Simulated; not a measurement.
# AlH3+ (doublet): PBE0, B3LYP, wB97M-V over a scan of the angle H2–Al1–H3, aug-cc-pVDZ, part 2 of 3

Gaussian basis; aug-cc-pVDZ, all electrons in the functionals. The steps go on from the part before.

### 11 B3LYP, 88.5°

in.yaml reads:

```yaml
crystal:
  periodic: [false, false, false]
  atoms:
    - {symbol: Al, position_ang: [0.000000, -0.006592, 0.000000]}
    - {symbol: H, position_ang: [0.000000, 1.111112, -1.088819]}
    - {symbol: H, position_ang: [0.000000, 1.111112, 1.088819]}
    - {symbol: H, position_ang: [0.000000, -2.045764, 0.000000]}
basis:
  gaussian: {orbitals: aug-cc-pVDZ}
total_charge: 1
magnetization: {spin_polarized: true, initial_magnetization: 1}
hamiltonian: {xc: {name: B3LYP}}
```

Launch:

```sh
dft run in.yaml --threads 1 --pin off --events-out ev --progress --plain --max-ram 2393MiB
```

Standard output (excerpt; [...] marks lines left out):

```text
Functional definition: B3LYP
  name "B3LYP"
  cite "Stephens, Devlin, Chabalowski & Frisch, J. Phys. Chem. 98, 11623 (1994) doi:10.1021/j100096a001"
  cite "Becke, Phys. Rev. A 38, 3098 (1988) doi:10.1103/PhysRevA.38.3098"
  cite "Lee, Yang & Parr, Phys. Rev. B 37, 785 (1988) doi:10.1103/PhysRevB.37.785"
  cite "Vosko, Wilk & Nusair, Can. J. Phys. 58, 1200 (1980) doi:10.1139/p80-159"
[...]
541 factors; their error is unknown
[...]
mean field -6633.79299876 eV, -243.7873961580 hartree, gradient 8.2e-6 eV, S^2 0.766780; 4 other end points of the search recorded, 0 dependent functions left out
reference -6633.79321342 eV, -243.7874040467 hartree; 8, 7 occupied and 46, 47 virtual orbitals, 541 factors
Total energy: -6633.79321342 eV, -243.7874040467 hartree
```

Wall time 8.5 s (1 thread of Arm Neoverse N1, shared host).

From the report: ⟨S²⟩ of the determinant 0.767 (pure doublet: 0.75).

### 12 B3LYP, 103.0°

in.yaml reads:

```yaml
crystal:
  periodic: [false, false, false]
  atoms:
    - {symbol: Al, position_ang: [0.000000, 0.003240, 0.000000]}
    - {symbol: H, position_ang: [0.000000, 0.974601, -1.221167]}
    - {symbol: H, position_ang: [0.000000, 0.974600, 1.221167]}
    - {symbol: H, position_ang: [0.000000, -2.035932, 0.000000]}
basis:
  gaussian: {orbitals: aug-cc-pVDZ}
total_charge: 1
magnetization: {spin_polarized: true, initial_magnetization: 1}
hamiltonian: {xc: {name: B3LYP}}
```

Same command.

Standard output (excerpt; [...] marks lines left out):

```text
Functional definition: B3LYP
  name "B3LYP"
  cite "Stephens, Devlin, Chabalowski & Frisch, J. Phys. Chem. 98, 11623 (1994) doi:10.1021/j100096a001"
  cite "Becke, Phys. Rev. A 38, 3098 (1988) doi:10.1103/PhysRevA.38.3098"
  cite "Lee, Yang & Parr, Phys. Rev. B 37, 785 (1988) doi:10.1103/PhysRevB.37.785"
  cite "Vosko, Wilk & Nusair, Can. J. Phys. 58, 1200 (1980) doi:10.1139/p80-159"
[...]
541 factors; their error is unknown
[...]
mean field -6633.97604876 eV, -243.7941231216 hartree, gradient 4.4e-6 eV, S^2 0.758567; 4 other end points of the search recorded, 0 dependent functions left out
reference -6633.97626334 eV, -243.7941310071 hartree; 8, 7 occupied and 46, 47 virtual orbitals, 541 factors
Total energy: -6633.97626334 eV, -243.7941310071 hartree
```

Run time: 7.5 s. Hardware: 1 thread of Arm Neoverse N1, shared host.

From the report: ⟨S²⟩ of the determinant 0.759 (pure doublet: 0.75).

### 13 B3LYP, 122.1°

in.yaml reads:

```yaml
crystal:
  periodic: [false, false, false]
  atoms:
    - {symbol: Al, position_ang: [0.000000, 0.017756, 0.000000]}
    - {symbol: H, position_ang: [0.000000, 0.773054, -1.365400]}
    - {symbol: H, position_ang: [0.000000, 0.773052, 1.365401]}
    - {symbol: H, position_ang: [0.000000, -2.021416, -0.000001]}
basis:
  gaussian: {orbitals: aug-cc-pVDZ}
total_charge: 1
magnetization: {spin_polarized: true, initial_magnetization: 1}
hamiltonian: {xc: {name: B3LYP}}
```

The command is unchanged.

Standard output (excerpt; [...] marks lines left out):

```text
Functional definition: B3LYP
  name "B3LYP"
  cite "Stephens, Devlin, Chabalowski & Frisch, J. Phys. Chem. 98, 11623 (1994) doi:10.1021/j100096a001"
  cite "Becke, Phys. Rev. A 38, 3098 (1988) doi:10.1103/PhysRevA.38.3098"
  cite "Lee, Yang & Parr, Phys. Rev. B 37, 785 (1988) doi:10.1103/PhysRevB.37.785"
  cite "Vosko, Wilk & Nusair, Can. J. Phys. 58, 1200 (1980) doi:10.1139/p80-159"
[...]
541 factors; their error is unknown
[...]
mean field -6634.54604177 eV, -243.8150699782 hartree, gradient 2.2e-5 eV, S^2 0.756044; 1 other end points of the search recorded, 0 dependent functions left out
reference -6634.54625352 eV, -243.8150777597 hartree; 8, 7 occupied and 46, 47 virtual orbitals, 541 factors
Total energy: -6634.54625352 eV, -243.8150777597 hartree
```

It took 2.6 s on 1 thread of Arm Neoverse N1, shared host.

From the report: ⟨S²⟩ of the determinant 0.756 (pure doublet: 0.75).

### 14 B3LYP, 142.6°

in.yaml reads:

```yaml
crystal:
  periodic: [false, false, false]
  atoms:
    - {symbol: Al, position_ang: [0.000000, 0.034889, 0.000000]}
    - {symbol: H, position_ang: [0.000000, 0.535175, -1.478007]}
    - {symbol: H, position_ang: [0.000000, 0.535160, 1.478012]}
    - {symbol: H, position_ang: [0.000000, -2.004283, -0.000010]}
basis:
  gaussian: {orbitals: aug-cc-pVDZ}
total_charge: 1
magnetization: {spin_polarized: true, initial_magnetization: 1}
hamiltonian: {xc: {name: B3LYP}}
```

Launched as before.

Standard output (excerpt; [...] marks lines left out):

```text
Functional definition: B3LYP
  name "B3LYP"
  cite "Stephens, Devlin, Chabalowski & Frisch, J. Phys. Chem. 98, 11623 (1994) doi:10.1021/j100096a001"
  cite "Becke, Phys. Rev. A 38, 3098 (1988) doi:10.1103/PhysRevA.38.3098"
  cite "Lee, Yang & Parr, Phys. Rev. B 37, 785 (1988) doi:10.1103/PhysRevB.37.785"
  cite "Vosko, Wilk & Nusair, Can. J. Phys. 58, 1200 (1980) doi:10.1139/p80-159"
[...]
541 factors; their error is unknown
[...]
mean field -6634.89143064 eV, -243.8277627851 hartree, gradient 1.8e-5 eV, S^2 0.754259; 0 other end points of the search recorded, 0 dependent functions left out
reference -6634.89164556 eV, -243.8277706831 hartree; 8, 7 occupied and 46, 47 virtual orbitals, 541 factors
Total energy: -6634.89164556 eV, -243.8277706831 hartree
```

Run time: 2.5 s. Hardware: 1 thread of Arm Neoverse N1, shared host.

From the report: ⟨S²⟩ of the determinant 0.754 (pure doublet: 0.75).

### 15 B3LYP, 155.5°

in.yaml reads:

```yaml
crystal:
  periodic: [false, false, false]
  atoms:
    - {symbol: Al, position_ang: [0.000000, 0.046257, 0.000000]}
    - {symbol: H, position_ang: [0.000000, 0.377328, -1.524855]}
    - {symbol: H, position_ang: [0.000000, 0.377342, 1.524852]}
    - {symbol: H, position_ang: [0.000000, -1.992915, 0.000009]}
basis:
  gaussian: {orbitals: aug-cc-pVDZ}
total_charge: 1
magnetization: {spin_polarized: true, initial_magnetization: 1}
hamiltonian: {xc: {name: B3LYP}}
```

Launched as before.

Standard output (excerpt; [...] marks lines left out):

```text
Functional definition: B3LYP
  name "B3LYP"
  cite "Stephens, Devlin, Chabalowski & Frisch, J. Phys. Chem. 98, 11623 (1994) doi:10.1021/j100096a001"
  cite "Becke, Phys. Rev. A 38, 3098 (1988) doi:10.1103/PhysRevA.38.3098"
  cite "Lee, Yang & Parr, Phys. Rev. B 37, 785 (1988) doi:10.1103/PhysRevB.37.785"
  cite "Vosko, Wilk & Nusair, Can. J. Phys. 58, 1200 (1980) doi:10.1139/p80-159"
[...]
541 factors; their error is unknown
[...]
mean field -6634.99639934 eV, -243.8316203137 hartree, gradient 7.9e-5 eV, S^2 0.753496; 0 other end points of the search recorded, 0 dependent functions left out
reference -6634.99661853 eV, -243.8316283687 hartree; 8, 7 occupied and 46, 47 virtual orbitals, 541 factors
Total energy: -6634.99661853 eV, -243.8316283687 hartree
```

It took 2.4 s on 1 thread of Arm Neoverse N1, shared host.

From the report: ⟨S²⟩ of the determinant 0.753 (pure doublet: 0.75).

### 16 B3LYP, 167.6°

in.yaml reads:

```yaml
crystal:
  periodic: [false, false, false]
  atoms:
    - {symbol: Al, position_ang: [0.000000, 0.057143, 0.000000]}
    - {symbol: H, position_ang: [0.000000, 0.226182, -1.551198]}
    - {symbol: H, position_ang: [0.000000, 0.226189, 1.551197]}
    - {symbol: H, position_ang: [0.000000, -1.982029, 0.000004]}
basis:
  gaussian: {orbitals: aug-cc-pVDZ}
total_charge: 1
magnetization: {spin_polarized: true, initial_magnetization: 1}
hamiltonian: {xc: {name: B3LYP}}
```

Same command.

Standard output (excerpt; [...] marks lines left out):

```text
Functional definition: B3LYP
  name "B3LYP"
  cite "Stephens, Devlin, Chabalowski & Frisch, J. Phys. Chem. 98, 11623 (1994) doi:10.1021/j100096a001"
  cite "Becke, Phys. Rev. A 38, 3098 (1988) doi:10.1103/PhysRevA.38.3098"
  cite "Lee, Yang & Parr, Phys. Rev. B 37, 785 (1988) doi:10.1103/PhysRevB.37.785"
  cite "Vosko, Wilk & Nusair, Can. J. Phys. 58, 1200 (1980) doi:10.1139/p80-159"
[...]
541 factors; their error is unknown
[...]
mean field -6635.02514027 eV, -243.8326765235 hartree, gradient 3.8e-5 eV, S^2 0.752986; 0 other end points of the search recorded, 0 dependent functions left out
reference -6635.02536286 eV, -243.8326847035 hartree; 8, 7 occupied and 46, 47 virtual orbitals, 541 factors
Total energy: -6635.02536286 eV, -243.8326847035 hartree
```

Wall time 2.4 s (1 thread of Arm Neoverse N1, shared host).

From the report: ⟨S²⟩ of the determinant 0.753 (pure doublet: 0.75).

### 17 B3LYP, 180.0°

in.yaml reads:

```yaml
crystal:
  periodic: [false, false, false]
  atoms:
    - {symbol: Al, position_ang: [0.000000, 0.068500, 0.000000]}
    - {symbol: H, position_ang: [0.000000, 0.068497, -1.560382]}
    - {symbol: H, position_ang: [0.000000, 0.068503, 1.560381]}
    - {symbol: H, position_ang: [0.000000, -1.970672, 0.000004]}
basis:
  gaussian: {orbitals: aug-cc-pVDZ}
total_charge: 1
magnetization: {spin_polarized: true, initial_magnetization: 1}
hamiltonian: {xc: {name: B3LYP}}
```

Launched as before.

Standard output (excerpt; [...] marks lines left out):

```text
Functional definition: B3LYP
  name "B3LYP"
  cite "Stephens, Devlin, Chabalowski & Frisch, J. Phys. Chem. 98, 11623 (1994) doi:10.1021/j100096a001"
  cite "Becke, Phys. Rev. A 38, 3098 (1988) doi:10.1103/PhysRevA.38.3098"
  cite "Lee, Yang & Parr, Phys. Rev. B 37, 785 (1988) doi:10.1103/PhysRevB.37.785"
  cite "Vosko, Wilk & Nusair, Can. J. Phys. 58, 1200 (1980) doi:10.1139/p80-159"
[...]
541 factors; their error is unknown
[...]
mean field -6634.98922376 eV, -243.8313566161 hartree, gradient 7.8e-5 eV, S^2 0.752675; 0 other end points of the search recorded, 0 dependent functions left out
reference -6634.98944689 eV, -243.8313648157 hartree; 8, 7 occupied and 46, 47 virtual orbitals, 541 factors
Total energy: -6634.98944689 eV, -243.8313648157 hartree
```

It took 2.4 s on 1 thread of Arm Neoverse N1, shared host.

From the report: ⟨S²⟩ of the determinant 0.753 (pure doublet: 0.75).

From 167.6°: +0.8 kcal/mol.

### 18 wB97M-V, 73.3°

in.yaml reads:

```yaml
crystal:
  periodic: [false, false, false]
  atoms:
    - {symbol: Al, position_ang: [0.000000, -0.015607, 0.000000]}
    - {symbol: H, position_ang: [0.000000, 1.236282, -0.931431]}
    - {symbol: H, position_ang: [0.000000, 1.236282, 0.931431]}
    - {symbol: H, position_ang: [0.000000, -2.054779, 0.000000]}
basis:
  gaussian: {orbitals: aug-cc-pVDZ}
total_charge: 1
magnetization: {spin_polarized: true, initial_magnetization: 1}
hamiltonian: {xc: {name: wB97M-V}}
output: {orbitals: {seedname: orbitals}}
```

The command is unchanged.

Standard output (excerpt; [...] marks lines left out):

```text
Functional definition: wB97M-V
  name "wB97M-V"
  cite "Mardirossian & Head-Gordon, J. Chem. Phys. 144, 214110 (2016) doi:10.1063/1.4952647"
  cite "Becke, J. Chem. Phys. 107, 8554 (1997) doi:10.1063/1.475007"
  cite "Vydrov & Van Voorhis, J. Chem. Phys. 133, 244103 (2010) doi:10.1063/1.3521275"
  # Of w^i u^j: cxij and so on, Table III.
[...]
  gx(w, u) = 1 - cx + cx01*u + cx10*w
[...]
      + integral(e_c_pw_mod_opposite_spin*gos(b97_w_opposite, b97_u_opposite)) + vv10(b, c)
533 factors; their error is unknown
247 factors; integrals over basis functions are off by at most 1.8e-5 eV
[...]
mean field -6632.19826845 eV, -243.7287909000 hartree, gradient 5.7e-5 eV, S^2 0.762118; 0 other end points of the search recorded, 0 dependent functions left out
reference -6632.19830579 eV, -243.7287922723 hartree; 8, 7 occupied and 46, 47 virtual orbitals, 533 factors
Total energy: -6632.19830579 eV, -243.7287922723 hartree
```

It took 9.5 s on 1 thread of Arm Neoverse N1, shared host.

From the report: ⟨S²⟩ of the determinant 0.762 (pure doublet: 0.75).

### 19 wB97M-V, 88.5°

in.yaml reads:

```yaml
crystal:
  periodic: [false, false, false]
  atoms:
    - {symbol: Al, position_ang: [0.000000, -0.006592, 0.000000]}
    - {symbol: H, position_ang: [0.000000, 1.111112, -1.088819]}
    - {symbol: H, position_ang: [0.000000, 1.111112, 1.088819]}
    - {symbol: H, position_ang: [0.000000, -2.045764, 0.000000]}
basis:
  gaussian: {orbitals: aug-cc-pVDZ}
total_charge: 1
magnetization: {spin_polarized: true, initial_magnetization: 1}
hamiltonian: {xc: {name: wB97M-V}}
output: {orbitals: {seedname: orbitals}}
```

Same command.

Standard output (excerpt; [...] marks lines left out):

```text
Functional definition: wB97M-V
  name "wB97M-V"
  cite "Mardirossian & Head-Gordon, J. Chem. Phys. 144, 214110 (2016) doi:10.1063/1.4952647"
  cite "Becke, J. Chem. Phys. 107, 8554 (1997) doi:10.1063/1.475007"
  cite "Vydrov & Van Voorhis, J. Chem. Phys. 133, 244103 (2010) doi:10.1063/1.3521275"
  # Of w^i u^j: cxij and so on, Table III.
[...]
  gx(w, u) = 1 - cx + cx01*u + cx10*w
[...]
      + integral(e_c_pw_mod_opposite_spin*gos(b97_w_opposite, b97_u_opposite)) + vv10(b, c)
533 factors; their error is unknown
247 factors; integrals over basis functions are off by at most 2.0e-5 eV
[...]
mean field -6632.02818476 eV, -243.7225404396 hartree, gradient 1.3e-5 eV, S^2 0.765642; 2 other end points of the search recorded, 0 dependent functions left out
reference -6632.02822241 eV, -243.7225418233 hartree; 8, 7 occupied and 46, 47 virtual orbitals, 533 factors
Total energy: -6632.02822241 eV, -243.7225418233 hartree
```

Run time: 28 s. Hardware: 1 thread of Arm Neoverse N1, shared host.

From the report: ⟨S²⟩ of the determinant 0.766 (pure doublet: 0.75).

### 20 wB97M-V, 103.0°

in.yaml reads:

```yaml
crystal:
  periodic: [false, false, false]
  atoms:
    - {symbol: Al, position_ang: [0.000000, 0.003240, 0.000000]}
    - {symbol: H, position_ang: [0.000000, 0.974601, -1.221167]}
    - {symbol: H, position_ang: [0.000000, 0.974600, 1.221167]}
    - {symbol: H, position_ang: [0.000000, -2.035932, 0.000000]}
basis:
  gaussian: {orbitals: aug-cc-pVDZ}
total_charge: 1
magnetization: {spin_polarized: true, initial_magnetization: 1}
hamiltonian: {xc: {name: wB97M-V}}
output: {forces: true, orbitals: {seedname: orbitals}}
```

Same command.

Standard output:

```text
Functional definition: wB97M-V
  name "wB97M-V"
  cite "Mardirossian & Head-Gordon, J. Chem. Phys. 144, 214110 (2016) doi:10.1063/1.4952647"
  cite "Becke, J. Chem. Phys. 107, 8554 (1997) doi:10.1063/1.475007"
  cite "Vydrov & Van Voorhis, J. Chem. Phys. 133, 244103 (2010) doi:10.1063/1.3521275"
  # Of w^i u^j: cxij and so on, Table III.
  parameter omega = 0.3/bohr
  parameter cx = 0.15
  parameter cx01 = 1.007
  parameter cx10 = 0.259
  parameter css00 = 0.443
  parameter css04 = -1.437
  parameter css10 = -4.535
  parameter css20 = -3.390
  parameter css43 = 4.278
  parameter cos00 = 1.000
  parameter cos10 = 1.358
  parameter cos20 = 2.924
  parameter cos21 = -8.812
  parameter cos60 = -1.390
  parameter cos61 = 9.142
  parameter b = 6.0
  parameter c = 0.01
  gx(w, u) = 1 - cx + cx01*u + cx10*w
  gss(w, u) = css00 + css04*u^4 + css10*w + css20*w^2 + css43*w^4*u^3
  gos(w, u) = cos00 + cos10*w + (cos20 + cos21*u)*w^2 + (cos60 + cos61*u)*w^6
  exchange = spin_sum(e_x_unif_sr(omega)*gx(b97_w, b97_u_x)) + cx*exact_x_sr(omega) + exact_x_lr(omega)
  correlation = spin_sum(e_c_pw_mod_same_spin*gss(b97_w, b97_u_same))
      + integral(e_c_pw_mod_opposite_spin*gos(b97_w_opposite, b97_u_opposite)) + vv10(b, c)
522 factors; integrals over basis functions are off by at most 5.7e-4 eV
247 factors; integrals over basis functions are off by at most 2.0e-5 eV
mean field evaluation 1: about -6631.0988 eV, gradient 9.9e0 eV
mean field evaluation 2: about -6632.2117 eV, gradient 2.8e0 eV
mean field evaluation 4: about -6632.3199 eV, gradient 2.2e-1 eV
mean field evaluation 8: about -6632.3201 eV, gradient 3.5e-2 eV
mean field evaluation 16: about -6632.3202 eV, gradient 2.2e-5 eV
mean field -6632.32021636 eV, -243.7332724031 hartree, gradient 3.9e-6 eV, S^2 0.756173; 1 other end points of the search recorded, 0 dependent functions left out
the calculation of the forces begins
reference -6632.32025551 eV, -243.7332738419 hartree; 8, 7 occupied and 46, 47 virtual orbitals, 522 factors
Total energy: -6632.32025551 eV, -243.7332738419 hartree
Atom 0 at     0.000000     0.003240     0.000000 Å, force     0.000000     1.731256     0.000000 eV/Å
Atom 1 at     0.000000     0.974601    -1.221167 Å, force     0.000000    -0.897875    -1.114169 eV/Å
Atom 2 at     0.000000     0.974600     1.221167 Å, force    -0.000000    -0.897876     1.114169 eV/Å
Atom 3 at     0.000000    -2.035932     0.000000 Å, force    -0.000000     0.064495     0.000000 eV/Å
Dipole moment:     0.000000    -0.689085    -0.000000 e Å
```

It took 11 s on 1 thread of Arm Neoverse N1, shared host.

From the report: ⟨S²⟩ of the determinant 0.756 (pure doublet: 0.75).

(Part 2 of 3 ends here.)
